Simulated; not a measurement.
**AlP+ (doublet): one geometry, many settings at distance Al1–P2 = 2.575 Å**

What do other methods and options give for AlP+ (doublet) at this geometry, and how long do they take?

Program: an electronic-structure code, Gaussian basis. Level of theory: the settings change from run to run. These are calculated values, not measurements.

22 further runs of the same task are left out: 8 for a known fault of the program, 1 for a mislabelled method, 9 that didn't finish, 4 set aside as unsound or not needed.

### Step 1. The geometry

The geometry derives from a PBE0/def2-TZVP stationary point (not a proven minimum). One bond is set to the value named and the two fragments are kept rigid.

2 atoms, charge 1, spin multiplicity 2.

Atoms are counted from 1 here; the program's logs count them from 0.

Bond lengths: Al1–P2 2.575 Å.

Coordinates:

```xyz
2
AlP
Al    0.0000    0.0000    0.0000
P     0.0000    0.0000    2.5750
```

### Step 2. CISD/cc-pVTZ-DK

The input, in.yaml:

```yaml
crystal:
  periodic: [false, false, false]
  atoms:
    - {symbol: Al, position_ang: [0.000000, 0.000000, 0.000000]}
    - {symbol: P, position_ang: [0.000000, 0.000000, 2.575000]}
basis:
  gaussian: {orbitals: cc-pVTZ-DK, fitting: {mean_field: def2-universal-jkfit}}
total_charge: 1
magnetization: {spin_polarized: false, initial_magnetization: 1}
correlation: {active_space: {ras: {orbitals: [3, 1, 54], electrons: 7, max_holes: 2, max_particles: 2}, fixed_orbitals: true}}
```

The run is started by

```sh
dft run in.yaml --threads 1 --pin off --events-out ev --progress --plain --max-ram 2393MiB
```

The program printed:

```text
Functional definition: HF
  name "HF"
  cite "Fock, Z. Phys. 61, 126 (1930) doi:10.1007/BF01340294"
  parent pbe
  exchange = exact_x
  correlation = 0
256 factors; integrals over basis functions are off by at most 2.5e-1 eV
mean field evaluation 1: about -15876.4333 eV, gradient 2.1e1 eV
mean field evaluation 2: about -15874.8208 eV, gradient 2.5e1 eV
mean field evaluation 4: about -15879.3884 eV, gradient 1.2e0 eV
mean field evaluation 8: about -15879.4277 eV, gradient 2.0e-2 eV
mean field evaluation 16: about -15879.2294 eV, gradient 1.5e-5 eV
mean field evaluation 32: about -15871.7246 eV, gradient 2.4e1 eV
mean field evaluation 64: about -15879.2294 eV, gradient 2.6e-6 eV
mean field evaluation 96: about -15879.5883 eV, gradient 1.9e0 eV
mean field evaluation 128: about -15879.6625 eV, gradient 1.9e-3 eV
mean field -15879.67141543 eV, -583.5671608890 hartree, gradient 1.1e-6 eV, S^2 0.750000; 18 other end points of the search recorded, 0 dependent functions left out
reference -15879.67141543 eV, -583.5671608890 hartree; 14, 13 occupied and 54, 55 virtual orbitals, 256 factors
state -15884.04177149 eV, -583.7277685122 hartree
Total energy: -15884.04177149 eV, -583.7277685122 hartree
Relativity: scalar
```

Wall time 6.5 s (1 thread of Arm Neoverse V1, shared host).

From the report: 37,070 determinants.

### Step 3. CISD/STO-3G

The input, in.yaml:

```yaml
crystal:
  periodic: [false, false, false]
  atoms:
    - {symbol: Al, position_ang: [0.000000, 0.000000, 0.000000]}
    - {symbol: P, position_ang: [0.000000, 0.000000, 2.575000]}
basis:
  gaussian: {orbitals: STO-3G}
total_charge: 1
magnetization: {spin_polarized: false, initial_magnetization: 1}
hamiltonian: {pseudopotentials: {relativity: scalar}}
correlation: {active_space: {ras: {orbitals: [13, 1, 4], electrons: 27, max_holes: 2, max_particles: 2}, fixed_orbitals: true}}
output: {forces: true}
```

The command is unchanged.

The program printed, cut to the lines that bear on the results:

```text
Functional definition: HF
  name "HF"
  cite "Fock, Z. Phys. 61, 126 (1930) doi:10.1007/BF01340294"
  parent pbe
[...]
184 factors; integrals over basis functions are off by at most 4.1e-5 eV
[...]
mean field -15691.36761579 eV, -576.6471238892 hartree, gradient 1.2e-6 eV, S^2 0.750000; 15 other end points of the search recorded, 0 dependent functions left out
reference -15691.36761579 eV, -576.6471238892 hartree; 14, 13 occupied and 4, 5 virtual orbitals, 184 factors
state -15693.06987694 eV, -576.7096808328 hartree
[...]
Total energy: -15693.06987694 eV, -576.7096808328 hartree
Relativity: scalar
Atom 0 at     0.000000     0.000000     0.000000 Å, force     0.000000    -0.000000    -0.259500 eV/Å
Atom 1 at     0.000000     0.000000     2.575000 Å, force    -0.000000     0.000000     0.259500 eV/Å
Dipole moment:     0.000000    -0.000000    -0.423278 e Å
```

It took 0.87 s on 1 thread of Arm Neoverse V1, shared host.

From the report: 1,854 determinants.

### Step 4. CISDT/STO-3G

The input, in.yaml:

```yaml
crystal:
  periodic: [false, false, false]
  atoms:
    - {symbol: Al, position_ang: [0.000000, 0.000000, 0.000000]}
    - {symbol: P, position_ang: [0.000000, 0.000000, 2.575000]}
basis:
  gaussian: {orbitals: STO-3G}
total_charge: 1
magnetization: {spin_polarized: false, initial_magnetization: 1}
correlation: {active_space: {ras: {orbitals: [3, 1, 4], electrons: 7, max_holes: 3, max_particles: 3}, fixed_orbitals: true}}
scf: {lower_state_search: light}
```

Same command.

The program printed, cut to the lines that bear on the results:

```text
Functional definition: HF
  name "HF"
  cite "Fock, Z. Phys. 61, 126 (1930) doi:10.1007/BF01340294"
  parent pbe
[...]
184 factors; integrals over basis functions are off by at most 4.1e-5 eV
[...]
mean field -15665.06655701 eV, -575.6805778068 hartree, gradient 1.2e-6 eV, S^2 0.750000; 15 other end points of the search recorded, 0 dependent functions left out
reference -15665.06655701 eV, -575.6805778068 hartree; 14, 13 occupied and 4, 5 virtual orbitals, 184 factors
state -15666.93701660 eV, -575.7493159288 hartree
Total energy: -15666.93701660 eV, -575.7493159288 hartree
```

It took 0.39 s on 1 thread of Arm Neoverse V1, shared host.

From the report: 416 determinants.

### Step 5. CCSD(T) on UHF/def2-mTZVP

The input, in.yaml:

```yaml
crystal:
  periodic: [false, false, false]
  atoms:
    - {symbol: Al, position_ang: [0.000000, 0.000000, 0.000000]}
    - {symbol: P, position_ang: [0.000000, 0.000000, 2.575000]}
basis:
  gaussian: {orbitals: def2-mTZVP}
total_charge: 1
magnetization: {spin_polarized: true, initial_magnetization: 1}
correlation: {method: ccsd_t, electrons: outside_noble_gas}
output: {forces: true}
```

Same command.

The program printed, cut to the lines that bear on the results:

```text
Functional definition: HF
  name "HF"
  cite "Fock, Z. Phys. 61, 126 (1930) doi:10.1007/BF01340294"
  parent pbe
[...]
365 factors; integrals over basis functions are off by at most 7.1e-4 eV
[...]
mean field -15846.81215601 eV, -582.3596053785 hartree, gradient 1.8e-6 eV, S^2 1.844529; 23 other end points of the search recorded, 0 dependent functions left out
determinant -15846.81215601 eV, -582.3596053785 hartree, with singles and doubles -15849.92102397 eV, -582.4738541684 hartree
determinant -15846.54601404 eV, -582.3498248414 hartree, with singles and doubles -15849.80125168 eV, -582.4694526182 hartree
determinant -15845.23150026 eV, -582.3015173508 hartree, with singles and doubles -15848.83527841 eV, -582.4339537553 hartree
determinant -15845.23116411 eV, -582.3015049978 hartree, with singles and doubles -15848.85790635 eV, -582.4347853166 hartree
[...]
10 core orbitals not correlated: weight in the atoms' cores, before any rotation towards them, 1.000 or more for the frozen orbitals, at most 0.000 for the correlated occupied ones
reference -15846.81215601 eV, -582.3596053785 hartree; 4, 3 occupied and 30, 31 virtual orbitals, 365 factors
second order -2.21141963 eV of doubles, -0.00000000 eV of singles
cycle   1  -3.13124771 eV  change   -4.6e-7 eV  update   4.2e-6
[...]
cycle   5  -3.13124584 eV  change    2.9e-7 eV  update   2.9e-7
perturbative correction -0.17027690 eV, -0.0062575605 hartree
WARN: the results are in doubt because among natural orbitals full CI differs from the method by +0.788 eV
[...]
Total energy: -15850.11367875 eV, -582.4809341012 hartree
Atom 0 at     0.000000     0.000000     0.000000 Å, force     0.000000     0.000000    -0.005978 eV/Å
Atom 1 at     0.000000     0.000000     2.575000 Å, force     0.000000     0.000000     0.005978 eV/Å
Dipole moment:     0.000000     0.000000    -0.734772 e Å
In doubt: among natural orbitals full CI differs from the method by +0.788 eV
```

Wall time 11 s (1 thread of Arm Neoverse V1, shared host).

From the report: ⟨S²⟩ of the determinant 1.845 (pure doublet: 0.75); correlation -3.3015 eV; T1 0.027; largest double amplitude 0.11. The determinant is far from a pure spin state, so its energy mixes those of several spin states (harmless only where they are near-degenerate, as at dissociation). The program marks this result as in doubt; its last lines say why.

### Step 6. HF/STO-3G

The input, in.yaml:

```yaml
crystal:
  periodic: [false, false, false]
  atoms:
    - {symbol: Al, position_ang: [0.000000, 0.000000, 0.000000]}
    - {symbol: P, position_ang: [0.000000, 0.000000, 2.575000]}
basis:
  gaussian: {orbitals: STO-3G}
total_charge: 1
magnetization: {spin_polarized: false, initial_magnetization: 1}
hamiltonian: {xc: hf}
accuracy: high
output: {forces: true, orbitals: {seedname: orbitals}}
```

Launched as before.

The program printed, cut to the lines that bear on the results:

```text
Functional definition: HF
  name "HF"
  cite "Fock, Z. Phys. 61, 126 (1930) doi:10.1007/BF01340294"
  parent pbe
[...]
289 factors; integrals over basis functions are off by at most 6.4e-9 eV
[...]
mean field -15665.06657406 eV, -575.6805784332 hartree, gradient 1.9e-8 eV, S^2 0.750000; 4 other end points of the search recorded, 0 dependent functions left out
[...]
reference -15665.06657406 eV, -575.6805784332 hartree; 14, 13 occupied and 4, 5 virtual orbitals, 289 factors
Total energy: -15665.06657406 eV, -575.6805784332 hartree
Atom 0 at     0.000000     0.000000     0.000000 Å, force    -0.000000     0.000000    -0.333535 eV/Å
Atom 1 at     0.000000     0.000000     2.575000 Å, force     0.000000    -0.000000     0.333535 eV/Å
Dipole moment:     0.000000    -0.000000    -0.420514 e Å
```

It took 0.27 s on 1 thread of Arm Neoverse V1, shared host.

### Step 7. CCSD on ROHF/cc-pVTZ

The input, in.yaml:

```yaml
crystal:
  periodic: [false, false, false]
  atoms:
    - {symbol: Al, position_ang: [0.000000, 0.000000, 0.000000]}
    - {symbol: P, position_ang: [0.000000, 0.000000, 2.575000]}
basis:
  gaussian: {orbitals: cc-pVTZ}
total_charge: 1
magnetization: {spin_polarized: false, initial_magnetization: 1}
correlation: {method: ccsd, electrons: outside_noble_gas}
```

Same command.

The program printed, cut to the lines that bear on the results:

```text
Functional definition: HF
  name "HF"
  cite "Fock, Z. Phys. 61, 126 (1930) doi:10.1007/BF01340294"
  parent pbe
[...]
418 factors; integrals over basis functions are off by at most 6.4e-4 eV
[...]
mean field -15845.62547276 eV, -582.3159955731 hartree, gradient 3.4e-6 eV, S^2 0.750000; 20 other end points of the search recorded, 0 dependent functions left out
[...]
determinant -15845.62547276 eV, -582.3159955731 hartree, with singles and doubles -15850.42560966 eV, -582.4923973508 hartree
determinant -15845.61507441 eV, -582.3156134408 hartree, with singles and doubles -15850.34298259 eV, -582.4893608617 hartree
determinant -15845.38557930 eV, -582.3071796511 hartree, with singles and doubles -15850.35640235 eV, -582.4898540289 hartree
determinant -15845.38496803 eV, -582.3071571874 hartree, with singles and doubles -15850.35480810 eV, -582.4897954414 hartree
determinant -15845.18654478 eV, -582.2998652674 hartree, with singles and doubles -15850.22794091 eV, -582.4851331579 hartree
[...]
determinant -15845.38496803 eV, -582.3071571874 hartree, with singles and doubles -15850.29187887 eV, -582.4874828348 hartree
determinant -15845.18654478 eV, -582.2998652674 hartree, with singles and doubles -15850.16918070 eV, -582.4829737603 hartree
[...]
unrestricted determinant -15847.39989842 eV, -582.3812045135 hartree, S^2 1.8633
10 core orbitals not correlated: weight in the atoms' cores, before any rotation towards them, 1.000 or more for the frozen orbitals, at most 0.000 for the correlated occupied ones
reference -15845.38557930 eV, -582.3071796511 hartree; 4, 3 occupied and 54, 55 virtual orbitals, 418 factors
second order -3.80119702 eV of doubles, -0.12656320 eV of singles
cycle   1  -4.90569034 eV  change   -3.9e-8 eV  update   3.8e-6
WARN: in the space of 8 natural orbitals, full CI finds another state of this spin 0.231 eV below this run's state, or below the method's energy where it doesn't find this run's state
WARN: the results are in doubt because among natural orbitals full CI differs from the method by -0.089 eV
Total energy: -15850.29126964 eV, -582.4874604460 hartree
In doubt: among natural orbitals full CI differs from the method by -0.089 eV
```

Wall time 20 s (1 thread of Arm Neoverse V1, shared host).

From the report: correlation -4.9057 eV; T1 0.037; largest double amplitude 0.23. The program marks this result as in doubt; its last lines say why.

### Step 8. HF/STO-3G

The input, in.yaml:

```yaml
crystal:
  periodic: [false, false, false]
  atoms:
    - {symbol: Al, position_ang: [0.000000, 0.000000, 0.000000]}
    - {symbol: P, position_ang: [0.000000, 0.000000, 2.575000]}
basis:
  gaussian: {orbitals: STO-3G}
total_charge: 1
magnetization: {spin_polarized: false, initial_magnetization: 1}
hamiltonian: {xc: hf}
output: {orbitals: {seedname: orbitals}}
```

Same command.

The program printed:

```text
Functional definition: HF
  name "HF"
  cite "Fock, Z. Phys. 61, 126 (1930) doi:10.1007/BF01340294"
  parent pbe
  exchange = exact_x
  correlation = 0
184 factors; integrals over basis functions are off by at most 4.1e-5 eV
mean field evaluation 1: about -15660.2019 eV, gradient 2.2e1 eV
mean field evaluation 2: about -15660.2064 eV, gradient 2.2e1 eV
mean field evaluation 4: about -15663.8702 eV, gradient 4.8e0 eV
mean field evaluation 8: about -15664.3757 eV, gradient 8.4e-2 eV
mean field evaluation 16: about -15664.9803 eV, gradient 2.2e0 eV
mean field evaluation 32: about -15663.7600 eV, gradient 1.2e-5 eV
mean field evaluation 64: about -15663.3527 eV, gradient 7.7e0 eV
mean field evaluation 96: about -15659.0053 eV, gradient 2.7e0 eV
mean field -15665.06655701 eV, -575.6805778068 hartree, gradient 1.4e-5 eV, S^2 0.750000; 4 other end points of the search recorded, 0 dependent functions left out
reference -15665.06655701 eV, -575.6805778068 hartree; 14, 13 occupied and 4, 5 virtual orbitals, 184 factors
Total energy: -15665.06655701 eV, -575.6805778068 hartree
```

It took 0.18 s on 1 thread of Arm Neoverse V1, shared host.

### Step 9. BCCD(T) on ROHF/def2-SVP

The input, in.yaml:

```yaml
crystal:
  periodic: [false, false, false]
  atoms:
    - {symbol: Al, position_ang: [0.000000, 0.000000, 0.000000]}
    - {symbol: P, position_ang: [0.000000, 0.000000, 2.575000]}
basis:
  gaussian: {orbitals: def2-SVP}
total_charge: 1
magnetization: {spin_polarized: false, initial_magnetization: 1}
correlation: {method: bccd_t, electrons: all, diis_vectors: 12}
output: {forces: true}
```

The command is unchanged.

The program printed, cut to the lines that bear on the results:

```text
Functional definition: HF
  name "HF"
  cite "Fock, Z. Phys. 61, 126 (1930) doi:10.1007/BF01340294"
  parent pbe
[...]
316 factors; integrals over basis functions are off by at most 1.0e-3 eV
[...]
mean field -15839.90139255 eV, -582.1056395053 hartree, gradient 3.2e-6 eV, S^2 0.750000; 20 other end points of the search recorded, 0 dependent functions left out
[...]
determinant -15839.90139255 eV, -582.1056395053 hartree, with singles and doubles -15844.19106048 eV, -582.2632818941 hartree
determinant -15839.89656449 eV, -582.1054620773 hartree, with singles and doubles -15844.14812427 eV, -582.2617040176 hartree
determinant -15839.61791772 eV, -582.0952219976 hartree, with singles and doubles -15844.06132990 eV, -582.2585143834 hartree
determinant -15839.40299111 eV, -582.0873235902 hartree, with singles and doubles -15843.96850568 eV, -582.2551031562 hartree
[...]
determinant -15839.40299111 eV, -582.0873235902 hartree, with singles and doubles -15843.98474487 eV, -582.2556999353 hartree
unrestricted determinant -15841.60977006 eV, -582.1684212210 hartree, S^2 1.8484
reference -15839.61791772 eV, -582.0952219976 hartree; 14, 13 occupied and 22, 23 virtual orbitals, 316 factors
second order -3.39325575 eV of doubles, -0.11838248 eV of singles
cycle   1  -4.47123657 eV  change   -1.8e-3 eV  update   7.6e-3
[...]
cycle  12  -4.46142954 eV  change    4.1e-9 eV  update   2.7e-9
perturbative correction -0.21667811 eV, -0.0079627738 hartree
WARN: in the space of 8 natural orbitals, full CI finds another state of this spin 0.563 eV below this run's state, or below the method's energy where it doesn't find this run's state
[...]
Total energy: -15844.29602538 eV, -582.2671392831 hartree
Atom 0 at     0.000000     0.000000     0.000000 Å, force    -0.000000    -0.000000     0.423007 eV/Å
Atom 1 at     0.000000     0.000000     2.575000 Å, force    -0.000000    -0.000000    -0.423007 eV/Å
Dipole moment:     0.000000    -0.000000    -0.672823 e Å
```

It took 35 s on 1 thread of Arm Neoverse V1, shared host.

From the report: correlation -4.6781 eV; largest double amplitude 0.26. The report marks this result as in doubt.

### Step 10. The runs in one table

 † marks a result that the program doubts.

```
                       level         correlated  functions  energy (eV)    time
             CISD/cc-pVTZ-DK            valence         68  -15884.0418   6.5 s
CISD/STO-3G (relativity set)                all         18  -15693.0699  0.87 s
                CISDT/STO-3G            valence         18  -15666.9370  0.39 s
 CCSD(T) on UHF/def2-mTZVP †  outside noble gas         44  -15850.1137    11 s
                   HF/STO-3G                            18  -15665.0666  0.27 s
      CCSD on ROHF/cc-pVTZ †  outside noble gas         68  -15850.2913    20 s
                   HF/STO-3G                            18  -15665.0666  0.18 s
  BCCD(T) on ROHF/def2-SVP †                all         36  -15844.2960    35 s
```

### Step 11. Outcome

```
quantity                             value
    runs                                 8
quickest                 HF/STO-3G, 0.18 s
 slowest  BCCD(T) on ROHF/def2-SVP †, 35 s
```

What this shows: Total energies in different bases, with other cores or another treatment of relativity can't be set against each other. BCCD(T) on ROHF/def2-SVP † took 195 times as long as HF/STO-3G; the jobs differ in more than the method.
